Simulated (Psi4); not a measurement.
**C2H5F (SMILES CCF): TPSSh/aug-cc-pVDZ**

What is the energy change on altering one bond length of C2H5F at TPSSh/aug-cc-pVDZ? 

The results are computed with Psi4 1.11.

1 further run of the same task is left out (it didn't finish). Runs told in other sessions of the task aren't counted.

**What was measured.**

NIST CCCBDB quotes, for the gas: dipole moment 1.96 D.

The results are compared with them further down.

### Step 1. Starting point

C2H5F has 8 atoms, charge 0, and is taken as a singlet. SMILES: `CCF`. The shape is that of a PBE0-D4/def2-TZVP optimisation.

Bond lengths: C1–C2 1.504 Å, C2–F3 1.386 Å, C1–H4 1.093 Å, C1–H5 1.092 Å, C1–H6 1.091 Å, C2–H7 1.094 Å, C2–H8 1.094 Å. Some angles: C1–C2–F3 110.1°, C1–C2–H7 111.6°, C1–C2–H8 111.6°, F3–C2–H7 107.4°, F3–C2–H8 107.4°, C2–C1–H4 109.9°, C2–C1–H5 110.8°, C2–C1–H6 110.8°, H7–C2–H8 108.6°, H4–C1–H5 108.4°.

### Step 2. Energy and forces at TPSSh/aug-cc-pVDZ

Contents of c2h5f.xyz:

```xyz
8
C2H5F
C     -0.431700     0.566900    -0.264600
C      0.378400    -0.599100     0.230500
F      1.663300    -0.186400     0.546500
H     -1.443900     0.237400    -0.512600
H      0.018600     0.998500    -1.160400
H     -0.500300     1.343000     0.499800
H      0.464000    -1.381500    -0.529800
H     -0.056300    -1.036000     1.134800
```

Contents of run.py:

```python
import psi4

psi4.set_memory(1600000000)
psi4.set_num_threads(1)
psi4.set_output_file('psi4.out', False)

with open('c2h5f.xyz') as f:
    atoms = ''.join(f.readlines()[2:])
m = psi4.geometry('0 1\n' + atoms + 'symmetry c1')

psi4.set_options({
    'basis': 'aug-cc-pVDZ',
    'reference': 'rks',
    'puream': True,
    'e_convergence': 1e-09,
    'd_convergence': 1e-08,
    'scf_type': 'pk',
    'dft_radial_points': 99,
    'dft_spherical_points': 590,
})

result = psi4.gradient('tpssh')
print('gradient / Eh bohr^-1')
print(result.np.round(6))
```

Started as:

```
$ python run.py
```

psi4.out:

```text
Psi4 1.11 release

gradient() will perform analytic gradient computation.

   => Loading Basis Set <=

    Name: AUG-CC-PVDZ
    Role: ORBITAL
    Keyword: BASIS

         ---------------------------------------------------------
                                   SCF
                              RKS Reference
                        1 Threads,   1525 MiB Core
         ---------------------------------------------------------

  ==> Geometry <==

    Molecular point group: c1
    Full point group: C1

    Geometry (in Angstrom), charge = 0, multiplicity = 1:

       Center              X                  Y                   Z               Mass
    ------------   -----------------  -----------------  -----------------  -----------------
         C           -1.044359880536     0.645277042298    -0.460296603741    12.000000000000
         C           -0.234259880536    -0.520722957702     0.034803396259    12.000000000000
         F            1.050640119464    -0.108022957702     0.350803396259    18.998403162730
         H           -2.056559880536     0.315777042298    -0.708296603741     1.007825032230
         H           -0.594059880536     1.076877042298    -1.356096603741     1.007825032230
         H           -1.112959880536     1.421377042298     0.304103396259     1.007825032230
         H           -0.148659880536    -1.303122957702    -0.725496603741     1.007825032230
         H           -0.668959880536    -0.957622957702     0.939103396259     1.007825032230

  Running in c1 symmetry.

  Rotational constants: A =      1.22200  B =      0.31439  C =      0.27608 [cm^-1]
  Rotational constants: A =  36634.67996  B =   9425.25255  C =   8276.72529 [MHz]
  Nuclear repulsion =   79.415969119109718

  Charge       = 0
  Multiplicity = 1
  Electrons    = 26
  Nalpha       = 13
  Nbeta        = 13

  ==> Algorithm <==

  SCF Algorithm Type is PK.
  DIIS enabled.
  MOM disabled.
  Fractional occupation disabled.
  Guess Type is SAD.
  Energy threshold   = 1.00e-09
  Density threshold  = 1.00e-08
  Integral threshold = 1.00e-12

  ==> Primary Basis <==

  Basis Set: AUG-CC-PVDZ
    Blend: AUG-CC-PVDZ
    Number of shells: 52
    Number of basis functions: 114
    Number of Cartesian functions: 120
    Spherical Harmonics?: true
    Max angular momentum: 2

  ==> DFT Potential <==

   => LibXC <=

    Version 7.1.2

   => Composite Functional: TPSSH <=

    TPSSh Hyb-GGA Exchange-Correlation Functional

    Deriv               =              1
    GGA                 =           TRUE
    Meta                =           TRUE

    Exchange Hybrid     =           TRUE
    MP2 Hybrid          =          FALSE

   => Exchange Functionals <=

    0.9000   Tao, Perdew, Staroverov & Scuseria

   => Exact (HF) Exchange <=

    0.1000               HF

   => Correlation Functionals <=

    1.0000   Tao, Perdew, Staroverov & Scuseria

   => LibXC Density Thresholds  <==

    XC_HYB_MGGA_XC_TPSSH:  1.00E-15

   => Molecular Quadrature <=

    Radial Scheme          =       TREUTLER
    Pruning Scheme         =           NONE
    Nuclear Scheme         =       TREUTLER

    Blocking Scheme        =         OCTREE
    BS radius alpha        =              1
    Pruning alpha          =              1
    Radial Points          =             99
    Spherical Points       =            590
    Total Points           =         447151
    Total Blocks           =           3177
    Max Points             =            256
    Max Functions          =            114
    Weights Tolerance      =       1.00E-15

  ==> Integral Setup <==

  Using in-core PK algorithm.
   Calculation information:
      Number of atoms:                   8
      Number of AO shells:              52
      Number of primitives:            110
      Number of atomic orbitals:       120
      Number of basis functions:       114

      Integral cutoff                 1.00e-12
      Number of threads:                 1

  Performing in-core PK
  Using 42974580 doubles for integral storage.
  We computed 949988 shell quartets total.
  Whereas there are 950131 unique shell quartets.

  ==> DiskJK: Disk-Based J/K Matrices <==

    J tasked:                  Yes
    K tasked:                  Yes
    wK tasked:                  No
    Memory [MiB]:             1029
    Schwarz Cutoff:          1E-12

  Cached 3.1% of DFT collocation blocks in 0.110 [GiB].

  Minimum eigenvalue in the overlap matrix is 1.5464529761E-04.
  Reciprocal condition number of the overlap matrix is 1.3652510758E-05.
    Using symmetric orthogonalization.

  ==> Pre-Iterations <==

  SCF Guess: Superposition of Atomic Densities via on-the-fly atomic UHF (no occupation information).

   -------------------------
    Irrep   Nso     Nmo
   -------------------------
     A        114     114
   -------------------------
    Total     114     114
   -------------------------

  ==> Iterations <==

                        Total Energy        Delta E     RMS |[F,P]|

   @RKS iter SAD:  -178.50803372540159   -1.78508e+02   0.00000e+00
   @RKS iter   1:  -178.77573103790360   -2.67697e-01   6.78387e-03 ADIIS/DIIS
   @RKS iter   2:  -178.60665763765655    1.69073e-01   7.95450e-03 ADIIS/DIIS
   @RKS iter   3:  -179.08763694906281   -4.80979e-01   5.13486e-04 ADIIS/DIIS
   @RKS iter   4:  -179.08851013768691   -8.73189e-04   3.76299e-04 ADIIS/DIIS
   @RKS iter   5:  -179.08909071427075   -5.80577e-04   1.03712e-04 ADIIS/DIIS
   @RKS iter   6:  -179.08913730363716   -4.65894e-05   2.06256e-05 DIIS
   @RKS iter   7:  -179.08913958614460   -2.28251e-06   7.49196e-06 DIIS
   @RKS iter   8:  -179.08913993319464   -3.47050e-07   8.33968e-07 DIIS
   @RKS iter   9:  -179.08913993780962   -4.61498e-09   1.04625e-07 DIIS
   @RKS iter  10:  -179.08913993788570   -7.60849e-11   1.73780e-08 DIIS
   @RKS iter  11:  -179.08913993788784   -2.13163e-12   1.61459e-09 DIIS
  Energy and wave function converged.

  ==> Post-Iterations <==

   Electrons on quadrature grid:
      Ntotal   =   25.9999997673 ; deviation = -2.327e-07

    Orbital Energies [Eh]
    ---------------------

    Doubly Occupied:

       1A    -24.602754     2A    -10.197435     3A    -10.125410
       4A     -1.167114     5A     -0.749113     6A     -0.613857
       7A     -0.478098     8A     -0.477575     9A     -0.431854
      10A     -0.379422    11A     -0.379397    12A     -0.318655
      13A     -0.313480

    Virtual:

      14A     -0.005950    15A      0.015193    16A      0.019807
      17A      0.026536    18A      0.052778    19A      0.053482
      20A      0.071459    21A      0.092982    22A      0.096379
      23A      0.106970    24A      0.116641    25A      0.117407
      26A      0.129973    27A      0.148740    28A      0.161422
      29A      0.166015    30A      0.188142    31A      0.204712
      32A      0.226549    33A      0.255960    34A      0.260390
      35A      0.276643    36A      0.295465    37A      0.312878
      38A      0.322651    39A      0.326436    40A      0.342823
      41A      0.374378    42A      0.375185    43A      0.375933
      44A      0.415944    45A      0.417349    46A      0.443926
      47A      0.445779    48A      0.457321    49A      0.480341
      50A      0.497220    51A      0.506208    52A      0.514157
      53A      0.522464    54A      0.569111    55A      0.583534
      56A      0.604429    57A      0.618616    58A      0.646793
      59A      0.652375    60A      0.667435    61A      0.713333
      62A      0.751047    63A      0.786728    64A      0.797788
      65A      0.882120    66A      0.900913    67A      0.979558
      68A      0.987192    69A      1.046875    70A      1.167637
      71A      1.169726    72A      1.223284    73A      1.234204
      74A      1.318050    75A      1.325701    76A      1.384649
      77A      1.410072    78A      1.478101    79A      1.534909
      80A      1.581882    81A      1.618988    82A      1.644035
      83A      1.646453    84A      1.686516    85A      1.715583
      86A      1.752653    87A      1.815707    88A      1.816991
      89A      1.891736    90A      1.898520    91A      1.911516
      92A      1.949051    93A      1.978134    94A      1.983627
      95A      2.029263    96A      2.150104    97A      2.176127
      98A      2.263612    99A      2.337881   100A      2.347912
     101A      2.423500   102A      2.433967   103A      2.540232
     104A      2.581611   105A      2.662443   106A      2.672074
     107A      2.778350   108A      2.814047   109A      3.260618
     110A      4.571907   111A      4.579504   112A      4.660243
     113A      4.682136   114A      4.692865

    Final Occupation by Irrep:
              A
    DOCC [    13 ]
    NA   [    13 ]
    NB   [    13 ]

  @RKS Final Energy:  -179.08913993788784

   => Energetics <=

    Nuclear Repulsion Energy =             79.4159691191097181
    One-Electron Energy =                -402.1639280173045563
    Two-Electron Energy =                 164.6409868930891491
    DFT Exchange-Correlation Energy =     -20.9821679327821577
    Empirical Dispersion Energy =           0.0000000000000000
    VV10 Nonlocal Energy =                  0.0000000000000000
    Total Energy =                       -179.0891399378878361

Computation Completed

Properties will be evaluated at   0.000000,   0.000000,   0.000000 [a0]

Properties computed using the SCF density matrix

 Multipole Moments:

 ------------------------------------------------------------------------------------
     Multipole            Electronic (a.u.)      Nuclear  (a.u.)        Total (a.u.)
 ------------------------------------------------------------------------------------

 L = 1.  Multiply by 2.5417464519 to convert [e a0] to [Debye]
 Dipole X            :          4.5811791           -5.2858605           -0.7046814
 Dipole Y            :         -0.7619401            0.6205919           -0.1413481
 Dipole Z            :          1.5899749           -1.7809000           -0.1909251
 Magnitude           :                                                    0.7436448

 ------------------------------------------------------------------------------------

	total time  =        136 seconds =       2.27 minutes

         ------------------------------------------------------------
                                   SCF GRAD
         ------------------------------------------------------------

  ==> Geometry <==

    Molecular point group: c1
    Full point group: C1

    Geometry (in Angstrom), charge = 0, multiplicity = 1:

       Center              X                  Y                   Z               Mass
    ------------   -----------------  -----------------  -----------------  -----------------
         C           -1.044359880536     0.645277042298    -0.460296603741    12.000000000000
         C           -0.234259880536    -0.520722957702     0.034803396259    12.000000000000
         F            1.050640119464    -0.108022957702     0.350803396259    18.998403162730
         H           -2.056559880536     0.315777042298    -0.708296603741     1.007825032230
         H           -0.594059880536     1.076877042298    -1.356096603741     1.007825032230
         H           -1.112959880536     1.421377042298     0.304103396259     1.007825032230
         H           -0.148659880536    -1.303122957702    -0.725496603741     1.007825032230
         H           -0.668959880536    -0.957622957702     0.939103396259     1.007825032230

  Nuclear repulsion =   79.415969119109718

  ==> Basis Set <==

  Basis Set: AUG-CC-PVDZ
    Blend: AUG-CC-PVDZ
    Number of shells: 52
    Number of basis functions: 114
    Number of Cartesian functions: 120
    Spherical Harmonics?: true
    Max angular momentum: 2

  ==> DirectJKGrad: Integral-Direct SCF Gradients <==

    Gradient:                    1
    J tasked:                  Yes
    K tasked:                  Yes
    wK tasked:                  No
    Integrals threads:           1
    Schwarz Cutoff:          1E-12

  ==> DFT Potential <==

   => LibXC <=

    Version 7.1.2

   => Composite Functional: TPSSH <=

    TPSSh Hyb-GGA Exchange-Correlation Functional

    Deriv               =              1
    GGA                 =           TRUE
    Meta                =           TRUE

    Exchange Hybrid     =           TRUE
    MP2 Hybrid          =          FALSE

   => Exchange Functionals <=

    0.9000   Tao, Perdew, Staroverov & Scuseria

   => Exact (HF) Exchange <=

    0.1000               HF

   => Correlation Functionals <=

    1.0000   Tao, Perdew, Staroverov & Scuseria

   => LibXC Density Thresholds  <==

    XC_HYB_MGGA_XC_TPSSH:  1.00E-15

   => Molecular Quadrature <=

    Radial Scheme          =       TREUTLER
    Pruning Scheme         =           NONE
    Nuclear Scheme         =       TREUTLER

    Blocking Scheme        =         OCTREE
    BS radius alpha        =              1
    Pruning alpha          =              1
    Radial Points          =             99
    Spherical Points       =            590
    Total Points           =         447151
    Total Blocks           =           3177
    Max Points             =            256
    Max Functions          =            114
    Weights Tolerance      =       1.00E-15

  -Total Gradient:
     Atom            X                  Y                   Z
    ------   -----------------  -----------------  -----------------
       1        0.000898940786    -0.003043564175     0.000968591483
       2        0.012168180374     0.006366411597     0.002443372107
       3       -0.015789893994    -0.004661353907    -0.003963034984
       4        0.004257399819     0.001830560363     0.000950365852
       5       -0.001868672159    -0.001761940154     0.003865381360
       6        0.000368826004    -0.003276121866    -0.003331152572
       7       -0.001070108755     0.002989426556     0.002933009376
       8        0.001050548661     0.001577417952    -0.003866091760

	total time  =         22 seconds =       0.37 minutes
```

On the terminal:

```text
gradient / Eh bohr^-1
[[ 0.000899 -0.003044  0.000969]
 [ 0.012168  0.006366  0.002443]
 [-0.01579  -0.004661 -0.003963]
 [ 0.004257  0.001831  0.00095 ]
 [-0.001869 -0.001762  0.003865]
 [ 0.000369 -0.003276 -0.003331]
 [-0.00107   0.002989  0.002933]
 [ 0.001051  0.001577 -0.003866]]
```

Run time: 2.7 min. Hardware: 1 thread of Intel Xeon Platinum 8259CL at 2.50GHz (Skylake/Cascade Lake), shared host; peak memory 0.69 GiB.

[end of part 1 of 2]
